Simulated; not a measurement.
# BHO (singlet): correlated methods under varied settings at distance B1–H3 = 2.535 Å

Aim: run BHO (singlet) at one geometry under a spread of methods and options, and see what each costs and gives.

Program: an electronic-structure code, Gaussian basis. Level of theory: the settings change from run to run. These are calculated values, not measurements.

27 further runs of the same task are left out: 4 for a known fault of the program, 2 for a mislabelled method, 16 that didn't finish, 5 set aside as unsound or not needed.

### 1 The system

The geometry derives from a PBE0/def2-TZVP stationary point (not a proven minimum). One bond is set to the value named and the two fragments are kept rigid.

3 atoms, charge 0, spin multiplicity 1.

Atoms are counted from 1 here; the program's logs count them from 0.

Bond lengths: B1–O2 1.198 Å.

### 2 CISDT/STO-3G

File in.yaml:

```yaml
crystal:
  periodic: [false, false, false]
  atoms:
    - {symbol: B, position_ang: [0.000000, 0.000000, -0.445680]}
    - {symbol: O, position_ang: [0.000000, 0.000000, -1.643641]}
    - {symbol: H, position_ang: [0.000000, 0.000000, 2.089320]}
basis:
  gaussian: {orbitals: STO-3G}
correlation: {active_space: {ras: {orbitals: [5, 0, 4], electrons: 10, max_holes: 3, max_particles: 3}, fixed_orbitals: true}}
```

Launch:

```sh
> dft run in.yaml --threads 1 --pin off --events-out ev --progress --plain --max-ram 2393MiB
```

What it wrote:

```text
Functional definition: HF
  name "HF"
  cite "Fock, Z. Phys. 61, 126 (1930) doi:10.1007/BF01340294"
  parent pbe
  exchange = exact_x
  correlation = 0
147 factors; integrals over basis functions are off by at most 6.3e-5 eV
mean field evaluation 1: about -2677.0900 eV, gradient 3.0e1 eV
mean field evaluation 2: about -2677.0962 eV, gradient 3.0e1 eV
mean field evaluation 4: about -2680.4248 eV, gradient 3.0e0 eV
mean field evaluation 8: about -2680.5301 eV, gradient 2.6e-2 eV
mean field -2680.52699027 eV, -98.5075499659 hartree, gradient 1.7e-6 eV, S^2 0.000000; 0 other end points of the search recorded, 0 dependent functions left out
reference -2680.52699027 eV, -98.5075499659 hartree; 7, 7 occupied and 4, 4 virtual orbitals, 147 factors
state -2686.94383685 eV, -98.7433647282 hartree
Total energy: -2686.94383685 eV, -98.7433647282 hartree
```

It took 0.15 s on 1 thread of Arm Neoverse V1, shared host.

From the report: 791 determinants.

### 3 CASSCF(4,7)/6-31G

File in.yaml:

```yaml
crystal:
  periodic: [false, false, false]
  atoms:
    - {symbol: B, position_ang: [0.000000, 0.000000, -0.445680]}
    - {symbol: O, position_ang: [0.000000, 0.000000, -1.643641]}
    - {symbol: H, position_ang: [0.000000, 0.000000, 2.089320]}
basis:
  gaussian: {orbitals: 6-31G}
correlation: {active_space: {window: {electrons: 4, orbitals: 7}}}
scf: {lower_state_search: off}
output: {forces: true}
```

Same command.

What it wrote:

```text
Functional definition: HF
  name "HF"
  cite "Fock, Z. Phys. 61, 126 (1930) doi:10.1007/BF01340294"
  parent pbe
  exchange = exact_x
  correlation = 0
these checks for a lower state are left out or cut short: stability, starts, cluster_reference, orbital_swaps, neighbouring_geometries, increment
233 factors; integrals over basis functions are off by at most 1.1e-4 eV
mean field evaluation 1: about -2713.7526 eV, gradient 4.2e1 eV
mean field evaluation 2: about -2713.7581 eV, gradient 4.2e1 eV
mean field evaluation 4: about -2718.3897 eV, gradient 3.9e0 eV
mean field evaluation 8: about -2718.5040 eV, gradient 1.5e-1 eV
mean field -2718.50413601 eV, -99.9031843301 hartree, gradient 2.2e-6 eV, S^2 0.000000; 0 other end points of the search recorded, 0 dependent functions left out
reference -2718.50413601 eV, -99.9031843301 hartree; 7, 7 occupied and 13, 13 virtual orbitals, 233 factors
state -2721.65988257 eV, -100.0191558773 hartree
the calculation of the forces begins
Total energy: -2721.65988257 eV, -100.0191558773 hartree
Atom 0 at     0.000000     0.000000    -0.445680 Å, force     0.000000     0.000000     2.515170 eV/Å
Atom 1 at     0.000000     0.000000    -1.643641 Å, force    -0.000000    -0.000000    -1.171131 eV/Å
Atom 2 at     0.000000     0.000000     2.089320 Å, force    -0.000000    -0.000000    -1.344039 eV/Å
Dipole moment:    -0.000000    -0.000000     0.589012 e Å
Checks for a lower state left out: stability, starts, cluster_reference, orbital_swaps, neighbouring_geometries, increment
```

It took 0.54 s on 1 thread of Arm Neoverse V1, shared host.

From the report: 441 determinants; active occupations 1.94, 1.57, 0.43, 0.05, 0.00, 0.00, 0.00.

### 4 CISDT/6-31G

Changes to in.yaml since step 3:

```diff
@@ -8,4 +8,3 @@
   gaussian: {orbitals: 6-31G}
-correlation: {active_space: {window: {electrons: 4, orbitals: 7}}}
-scf: {lower_state_search: off}
-output: {forces: true}
+correlation: {active_space: {ras: {orbitals: [5, 0, 13], electrons: 10, max_holes: 3, max_particles: 3}, fixed_orbitals: true}}
+accuracy: high
```

Same command.

What it wrote:

```text
Functional definition: HF
  name "HF"
  cite "Fock, Z. Phys. 61, 126 (1930) doi:10.1007/BF01340294"
  parent pbe
  exchange = exact_x
  correlation = 0
408 factors; integrals over basis functions are off by at most 2.3e-9 eV
mean field evaluation 1: about -2713.7526 eV, gradient 4.2e1 eV
mean field evaluation 2: about -2713.7582 eV, gradient 4.2e1 eV
mean field evaluation 4: about -2718.3899 eV, gradient 3.9e0 eV
mean field evaluation 8: about -2718.5042 eV, gradient 1.5e-1 eV
mean field evaluation 16: about -2718.5043 eV, gradient 3.9e-8 eV
mean field -2718.50425101 eV, -99.9031885561 hartree, gradient 3.9e-8 eV, S^2 0.000000; 0 other end points of the search recorded, 0 dependent functions left out
reference -2718.50425101 eV, -99.9031885561 hartree; 7, 7 occupied and 13, 13 virtual orbitals, 408 factors
state -2724.82496790 eV, -100.1354706174 hartree
Total energy: -2724.82496790 eV, -100.1354706174 hartree
```

Wall time 0.9 s (1 thread of Arm Neoverse V1, shared host).

From the report: 29,284 determinants.

### 5 CASSCF(10,7)/cc-pVDZ

File in.yaml:

```yaml
crystal:
  periodic: [false, false, false]
  atoms:
    - {symbol: B, position_ang: [0.000000, 0.000000, -0.445680]}
    - {symbol: O, position_ang: [0.000000, 0.000000, -1.643641]}
    - {symbol: H, position_ang: [0.000000, 0.000000, 2.089320]}
basis:
  gaussian: {orbitals: cc-pVDZ, point_charges: [{charge: 1.00, position_ang: [4.575, 0.311, -0.580]}]}
correlation: {active_space: {window: {electrons: 10, orbitals: 7}, states: [{multiplicity: 1, weights: [1, 0.5, 1]}, {multiplicity: 3, weights: [1]}]}}
accuracy: high
```

The command is unchanged.

What it wrote:

```text
Functional definition: HF
  name "HF"
  cite "Fock, Z. Phys. 61, 126 (1930) doi:10.1007/BF01340294"
  parent pbe
  exchange = exact_x
  correlation = 0
609 factors; integrals over basis functions are off by at most 3.0e-9 eV
mean field evaluation 1: about -2715.1875 eV, gradient 4.2e1 eV
mean field evaluation 2: about -2715.1896 eV, gradient 4.2e1 eV
mean field evaluation 4: about -2720.0262 eV, gradient 4.1e0 eV
mean field evaluation 8: about -2720.1480 eV, gradient 1.5e-1 eV
mean field -2720.14810042 eV, -99.9635989079 hartree, gradient 2.9e-8 eV, S^2 0.000000; 0 other end points of the search recorded, 0 dependent functions left out
reference -2720.14810042 eV, -99.9635989079 hartree; 7, 7 occupied and 26, 26 virtual orbitals, 609 factors
state -2722.76496380 eV, -100.0597668632 hartree
state -2719.03844375 eV, -99.9228197774 hartree
state -2718.96589274 eV, -99.9201535769 hartree
state -2721.92284701 eV, -100.0288196420 hartree
Total energy: -2720.90655012 eV, -99.9914714202 hartree
```

Run time: 1 s. Hardware: 1 thread of Arm Neoverse V1, shared host.

From the report: 441 determinants; active occupations (of the averaged states) 2.00, 1.99, 1.79, 1.71, 1.51, 0.90, 0.09.

### 6 NEVPT4(SD)(14,7)/6-31G

File in.yaml:

```yaml
crystal:
  periodic: [false, false, false]
  atoms:
    - {symbol: B, position_ang: [0.000000, 0.000000, -0.445680]}
    - {symbol: O, position_ang: [0.000000, 0.000000, -1.643641]}
    - {symbol: H, position_ang: [0.000000, 0.000000, 2.089320]}
basis:
  gaussian: {orbitals: 6-31G}
correlation: {method: fic_nevpt4_sd, electrons: all, active_space: {window: {electrons: 14, orbitals: 7}}}
scf: {lower_state_search: off}
```

Same command.

What it wrote:

```text
Functional definition: HF
  name "HF"
  cite "Fock, Z. Phys. 61, 126 (1930) doi:10.1007/BF01340294"
  parent pbe
  exchange = exact_x
  correlation = 0
these checks for a lower state are left out or cut short: stability, starts, cluster_reference, orbital_swaps, neighbouring_geometries, increment
233 factors; integrals over basis functions are off by at most 1.1e-4 eV
mean field evaluation 1: about -2713.7526 eV, gradient 4.2e1 eV
mean field evaluation 2: about -2713.7581 eV, gradient 4.2e1 eV
mean field evaluation 4: about -2718.3897 eV, gradient 3.9e0 eV
mean field evaluation 8: about -2718.5040 eV, gradient 1.5e-1 eV
mean field -2718.50413601 eV, -99.9031843301 hartree, gradient 2.2e-6 eV, S^2 0.000000; 0 other end points of the search recorded, 0 dependent functions left out
reference -2718.50413601 eV, -99.9031843301 hartree; 7, 7 occupied and 13, 13 virtual orbitals, 233 factors
state -2718.50413601 eV, -99.9031843301 hartree
state -2718.50413601 eV, -99.9031843301 hartree; corrected -2724.82483473 eV, -100.1354657239 hartree
Total energy: -2724.82483473 eV, -100.1354657239 hartree
Checks for a lower state left out: stability, starts, cluster_reference, orbital_swaps, neighbouring_geometries, increment
```

Run time: 0.45 s. Hardware: 1 thread of Arm Neoverse V1, shared host.

From the report: 1 determinant; active occupations 2.00, 2.00, 2.00, 2.00, 2.00, 2.00, 2.00.

### 7 CCSD(T) on RHF/6-31G

Changes to in.yaml since step 6:

```diff
@@ -8,3 +8,3 @@
   gaussian: {orbitals: 6-31G}
-correlation: {method: fic_nevpt4_sd, electrons: all, active_space: {window: {electrons: 14, orbitals: 7}}}
-scf: {lower_state_search: off}
+magnetization: {spin_polarized: false}
+correlation: {method: ccsd_t, electrons: all}
```

Same command.

What it wrote:

```text
Functional definition: HF
  name "HF"
  cite "Fock, Z. Phys. 61, 126 (1930) doi:10.1007/BF01340294"
  parent pbe
  exchange = exact_x
  correlation = 0
233 factors; integrals over basis functions are off by at most 1.1e-4 eV
mean field evaluation 1: about -2713.7526 eV, gradient 4.2e1 eV
mean field evaluation 2: about -2713.7581 eV, gradient 4.2e1 eV
mean field evaluation 4: about -2718.3897 eV, gradient 3.9e0 eV
mean field evaluation 8: about -2718.5040 eV, gradient 1.5e-1 eV
mean field evaluation 16: about -2714.4770 eV, gradient 4.5e1 eV
mean field -2718.50413601 eV, -99.9031843301 hartree, gradient 2.2e-6 eV, S^2 0.000000; 0 other end points of the search recorded, 0 dependent functions left out; unrestricted orbitals would lower it
mean field evaluation 32: about -2720.5352 eV, gradient 1.5e-3 eV
unrestricted determinant -2720.53523840 eV, -99.9778259663 hartree, S^2 0.9767
reference -2718.50413601 eV, -99.9031843301 hartree; 7, 7 occupied and 13, 13 virtual orbitals, 233 factors
second order -6.15833443 eV of doubles, -0.00000000 eV of singles
cycle   1  -5.97139786 eV  change   -3.2e-1 eV  update   1.4e-1
cycle   2  -6.63679936 eV  change   -6.7e-1 eV  update   8.3e-2
cycle   3  -7.09679187 eV  change   -4.6e-1 eV  update   4.8e-2
cycle   4  -7.07894545 eV  change    1.8e-2 eV  update   1.2e-2
cycle   5  -7.08635209 eV  change   -7.4e-3 eV  update   5.2e-3
cycle   6  -7.10392169 eV  change   -1.8e-2 eV  update   2.5e-3
cycle   7  -7.09869400 eV  change    5.2e-3 eV  update   1.1e-3
cycle   8  -7.09806880 eV  change    6.3e-4 eV  update   3.7e-4
cycle   9  -7.09919498 eV  change   -1.1e-3 eV  update   1.5e-4
cycle  10  -7.09885972 eV  change    3.4e-4 eV  update   5.6e-5
cycle  11  -7.09888596 eV  change   -2.6e-5 eV  update   2.0e-5
cycle  12  -7.09889975 eV  change   -1.4e-5 eV  update   6.4e-6
cycle  13  -7.09890084 eV  change   -1.1e-6 eV  update   2.7e-6
perturbative correction -0.32711370 eV, -0.0120212066 hartree
WARN: these amplitudes may be one of several solutions (largest doubles amplitude 0.48, level shift 2.33 eV)
Total energy: -2725.93015055 eV, -100.1760853309 hartree
```

It took 0.24 s on 1 thread of Arm Neoverse V1, shared host.

From the report: correlation -7.4260 eV; T1 0.027; largest double amplitude 0.48. The report flags that the cluster equations may have other roots.

[end of part 1 of 2]
